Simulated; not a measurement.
# H2ClO (doublet): the correlation ladder at distance O1–H3 along a hydrogen transfer = 0.960 Å, cc-pVDZ, part 2 of 2

Gaussian basis; cc-pVDZ, core rule «outside noble gas», up to 6 orbitals frozen. Earlier steps stand in the parts before.

## Step 11: CASSCF and MRCISD+Q, 15 electrons in 10 orbitals

File in.yaml:

```yaml
crystal:
  periodic: [false, false, false]
  atoms:
    - {symbol: O, position_ang: [-0.910305, -0.231644, 0.000000]}
    - {symbol: H, position_ang: [-1.159614, 0.694932, 0.000000]}
    - {symbol: H, position_ang: [0.049224, -0.231644, 0.000000]}
    - {symbol: Cl, position_ang: [2.020695, -0.231644, 0.000000]}
basis:
  gaussian: {orbitals: cc-pVDZ}
magnetization: {spin_polarized: false, initial_magnetization: 1}
correlation: {method: fic_mrcisd_q, electrons: outside_noble_gas, active_space: {window: {electrons: 15, orbitals: 10}, shells: [{species: Cl, l: s, shell: 3}, {species: Cl, l: p, shell: 3}, {species: H, l: s, shell: 1}, {species: O, l: s, shell: 2}, {species: O, l: p, shell: 2}]}}
```

Run with:

```
$ dft run in.yaml --threads 1 --pin off --events-out ev --progress --plain --max-ram 2393MiB
```

Output (excerpt; [...] marks lines left out):

```text
Functional definition: HF
  name "HF"
  cite "Fock, Z. Phys. 61, 126 (1930) doi:10.1007/BF01340294"
  parent pbe
[...]
737 factors; integrals over basis functions are off by at most 1.6e-7 eV
[...]
mean field -14571.21716358 eV, -535.4823540359 hartree, gradient 3.7e-6 eV, S^2 0.750000; 12 other end points of the search recorded, 0 dependent functions left out
reference -14571.21716358 eV, -535.4823540359 hartree; 14, 13 occupied and 28, 29 virtual orbitals, 737 factors
state -14572.63003745 eV, -535.5342761930 hartree
contracted CI cycle   1: correlation 0.00000000 eV, 0.0000000000 hartree, residual 2.83e1 eV
contracted CI cycle   2: correlation -7.22718418 eV, -0.2655941199 hartree, residual 5.14e0 eV
contracted CI cycle   3: correlation -7.47529487 eV, -0.2747120196 hartree, residual 1.12e0 eV
contracted CI cycle   4: correlation -7.48776407 eV, -0.2751702543 hartree, residual 2.87e-1 eV
contracted CI cycle   5: correlation -7.48859677 eV, -0.2752008553 hartree, residual 6.16e-2 eV
contracted CI cycle   6: correlation -7.48863090 eV, -0.2752021097 hartree, residual 1.39e-2 eV
contracted CI cycle   7: correlation -7.48863291 eV, -0.2752021833 hartree, residual 3.26e-3 eV
contracted CI cycle   8: correlation -7.48863301 eV, -0.2752021871 hartree, residual 8.01e-4 eV
state -14572.63003745 eV, -535.5342761930 hartree; corrected -14580.72723038 eV, -535.8318425446 hartree
Total energy: -14580.72723038 eV, -535.8318425446 hartree
Checks for a lower state left out: starts, orbital_swaps
```

Wall time 6 s (1 thread of Arm Neoverse V2, shared host); peak memory 0.54 GiB.

From the report: 2,648 determinants; active occupations 2.00, 2.00, 2.00, 2.00, 2.00, 1.98, 1.98, 1.00, 0.02, 0.02.

## Step 12: CASSCF and MRCISD+Q(relaxed), 15 electrons in 10 orbitals

File in.yaml:

```yaml
crystal:
  periodic: [false, false, false]
  atoms:
    - {symbol: O, position_ang: [-0.910305, -0.231644, 0.000000]}
    - {symbol: H, position_ang: [-1.159614, 0.694932, 0.000000]}
    - {symbol: H, position_ang: [0.049224, -0.231644, 0.000000]}
    - {symbol: Cl, position_ang: [2.020695, -0.231644, 0.000000]}
basis:
  gaussian: {orbitals: cc-pVDZ}
magnetization: {spin_polarized: false, initial_magnetization: 1}
correlation: {method: fic_mrcisd_q_relaxed, electrons: outside_noble_gas, active_space: {window: {electrons: 15, orbitals: 10}, shells: [{species: Cl, l: s, shell: 3}, {species: Cl, l: p, shell: 3}, {species: H, l: s, shell: 1}, {species: O, l: s, shell: 2}, {species: O, l: p, shell: 2}]}}
```

Same command.

Output (excerpt; [...] marks lines left out):

```text
Functional definition: HF
  name "HF"
  cite "Fock, Z. Phys. 61, 126 (1930) doi:10.1007/BF01340294"
  parent pbe
[...]
737 factors; integrals over basis functions are off by at most 1.6e-7 eV
[...]
mean field -14571.21716358 eV, -535.4823540359 hartree, gradient 3.7e-6 eV, S^2 0.750000; 12 other end points of the search recorded, 0 dependent functions left out
reference -14571.21716358 eV, -535.4823540359 hartree; 14, 13 occupied and 28, 29 virtual orbitals, 737 factors
state -14572.63003745 eV, -535.5342761930 hartree
contracted CI cycle   1: correlation -0.00000000 eV, -0.0000000000 hartree, residual 2.83e1 eV
contracted CI cycle   2: correlation -7.22718418 eV, -0.2655941199 hartree, residual 5.38e0 eV
contracted CI cycle   3: correlation -7.47390853 eV, -0.2746610726 hartree, residual 1.82e0 eV
contracted CI cycle   4: correlation -7.50413384 eV, -0.2757718320 hartree, residual 5.89e-1 eV
contracted CI cycle   5: correlation -7.50746604 eV, -0.2758942883 hartree, residual 1.92e-1 eV
contracted CI cycle   6: correlation -7.50782941 eV, -0.2759076418 hartree, residual 5.86e-2 eV
contracted CI cycle   7: correlation -7.50787052 eV, -0.2759091526 hartree, residual 2.51e-2 eV
contracted CI cycle   8: correlation -7.50787958 eV, -0.2759094856 hartree, residual 1.31e-2 eV
contracted CI cycle   9: correlation -7.50788167 eV, -0.2759095625 hartree, residual 5.08e-3 eV
contracted CI cycle  10: correlation -7.50788201 eV, -0.2759095750 hartree, residual 2.79e-3 eV
contracted CI cycle  11: correlation -7.50788210 eV, -0.2759095782 hartree, residual 1.13e-3 eV
state -14572.63003745 eV, -535.5342761930 hartree; corrected -14580.75103514 eV, -535.8327173535 hartree
Total energy: -14580.75103514 eV, -535.8327173535 hartree
Checks for a lower state left out: starts, orbital_swaps
```

Run time: 7.5 s. Hardware: 1 thread of Arm Neoverse V2, shared host; peak memory 0.55 GiB.

From the report: 2,648 determinants; active occupations 2.00, 2.00, 2.00, 2.00, 2.00, 1.98, 1.98, 1.00, 0.02, 0.02.

## Step 13: CASSCF and NEVPT2, 15 electrons in 10 orbitals

File in.yaml:

```yaml
crystal:
  periodic: [false, false, false]
  atoms:
    - {symbol: O, position_ang: [-0.910305, -0.231644, 0.000000]}
    - {symbol: H, position_ang: [-1.159614, 0.694932, 0.000000]}
    - {symbol: H, position_ang: [0.049224, -0.231644, 0.000000]}
    - {symbol: Cl, position_ang: [2.020695, -0.231644, 0.000000]}
basis:
  gaussian: {orbitals: cc-pVDZ}
magnetization: {spin_polarized: false, initial_magnetization: 1}
correlation: {method: sc_nevpt2, electrons: outside_noble_gas, active_space: {window: {electrons: 15, orbitals: 10}, shells: [{species: Cl, l: s, shell: 3}, {species: Cl, l: p, shell: 3}, {species: H, l: s, shell: 1}, {species: O, l: s, shell: 2}, {species: O, l: p, shell: 2}]}}
```

Launched as before.

Output (excerpt; [...] marks lines left out):

```text
Functional definition: HF
  name "HF"
  cite "Fock, Z. Phys. 61, 126 (1930) doi:10.1007/BF01340294"
  parent pbe
[...]
737 factors; integrals over basis functions are off by at most 1.6e-7 eV
[...]
mean field -14571.21716358 eV, -535.4823540359 hartree, gradient 3.7e-6 eV, S^2 0.750000; 12 other end points of the search recorded, 0 dependent functions left out
reference -14571.21716358 eV, -535.4823540359 hartree; 14, 13 occupied and 28, 29 virtual orbitals, 737 factors
state -14572.63003745 eV, -535.5342761930 hartree
state -14572.63003745 eV, -535.5342761930 hartree; corrected -14579.24386729 eV, -535.7773299566 hartree
Total energy: -14579.24386729 eV, -535.7773299566 hartree
Checks for a lower state left out: starts, orbital_swaps
```

It took 3 s on 1 thread of Arm Neoverse V2, shared host.

From the report: 2,648 determinants; active occupations 2.00, 2.00, 2.00, 2.00, 2.00, 1.98, 1.98, 1.00, 0.02, 0.02.

## Step 14: Natural occupations

Natural occupations of the CASSCF valence state about the gap (report; correlated orbitals 4 to 10): 1.999, 1.999, 1.981, 1.978, 1.000, 0.023, 0.020. The count of effectively unpaired electrons, Σ n²(2 − n)², is 1.01; a single determinant of this spin has 1.

## Step 15: Misses and costs

The yardstick is UCCSDT(Q), where the cluster series has nearly closed. Rows without a time come out of other runs: HF, MP2 and CCSD of CCSD(T), CCSDT of CCSDT(Q), CASSCF and MRCISD of the multireference runs.

Differences are taken before rounding.

| method | energy from the lowest RHF (kcal/mol) | from UCCSDT(Q) (kcal/mol) | time |
| --- | --- | --- | --- |
| RHF | 0.00 | +220.25 |  |
| UHF | -2.54 | +217.71 |  |
| RMP2 | -200.88 | +19.38 |  |
| UMP2 | -200.49 | +19.76 |  |
| CISD | -199.84 | +20.41 | 4.6 s |
| RCCSD | -216.60 | +3.65 |  |
| UCCSD | -216.66 | +3.59 |  |
| RCCSD(T) | -219.58 | +0.67 | 6 s |
| UCCSD(T) | -219.59 | +0.66 | 6.5 s |
| BCCD(T) | -219.58 | +0.67 | 6 s |
| RCCSDT | -219.83 | +0.42 |  |
| UCCSDT | -219.84 | +0.41 |  |
| RCCSDT(Q) | -220.24 | +0.01 | 39 s |
| UCCSDT(Q) | -220.25 | 0 | 33 s |
| CASSCF pair | -13.14 | +207.11 |  |
| NEVPT2 pair | -201.65 | +18.60 | 2.1 s |
| MRCISD pair | -202.05 | +18.20 |  |
| MRCISD+Q pair | -218.70 | +1.55 | 2.6 s |
| CASSCF valence | -32.58 | +187.67 |  |
| NEVPT2 valence | -185.10 | +35.15 | 3 s |
| MRCISD valence | -205.27 | +14.98 |  |
| MRCISD+Q valence | -219.31 | +0.94 | 6 s |
| MRCISD+Q(relaxed) valence | -219.86 | +0.39 | 7.5 s |

Among the levels timed on like hardware and quicker than the yardstick, those that no quicker one beats, quickest first: NEVPT2 pair (2.1 s, +18.60 kcal/mol); MRCISD+Q pair (2.6 s, +1.55 kcal/mol); BCCD(T) (6 s, +0.67 kcal/mol); UCCSD(T) (6.5 s, +0.66 kcal/mol); MRCISD+Q(relaxed) valence (7.5 s, +0.39 kcal/mol).

## Step 16: Results

The summary covers parts 1 to 2.

| quantity | value |
| --- | --- |
| UCCSDT(Q) below the RHF energy | -9.5510 eV |
| RMP2 from UCCSDT(Q) | +19.38 kcal/mol |
| UMP2 from UCCSDT(Q) | +19.76 kcal/mol |
| RCCSD from UCCSDT(Q) | +3.65 kcal/mol |
| RCCSD(T) from UCCSDT(Q) | +0.67 kcal/mol |
| UCCSD(T) from UCCSDT(Q) | +0.66 kcal/mol |
| RCCSDT(Q) from UCCSDT(Q) | +0.01 kcal/mol |
| NEVPT2 pair from UCCSDT(Q) | +18.60 kcal/mol |
| MRCISD+Q pair from UCCSDT(Q) | +1.55 kcal/mol |
| NEVPT2 valence from UCCSDT(Q) | +35.15 kcal/mol |
| levels within 1 kcal/mol (43 meV) | RCCSD(T), UCCSD(T), BCCD(T), RCCSDT, UCCSDT, RCCSDT(Q), MRCISD+Q valence, MRCISD+Q(relaxed) valence |
| T1 diagnostic | 0.011 |
| effectively unpaired electrons | 1.01 |

In words: RCCSD(T) misses by +0.67 kcal/mol, 0.3 % of the correlation energy. One determinant dominates. Of the multireference levels listed MRCISD+Q(relaxed) valence comes nearest in total energy (+0.39 kcal/mol), which doesn't show that its space is the better one. These misses are within one basis, not against nature; the frozen cores of restricted and unrestricted runs differ, which can shift their rows.

For cost: MRCISD+Q(relaxed) valence gets within 0.39 kcal/mol in 7.5 s, where UCCSDT(Q) took 33 s; the quickest level in the cost chart, NEVPT2 pair, takes 2.1 s and misses by 18.60 kcal/mol.
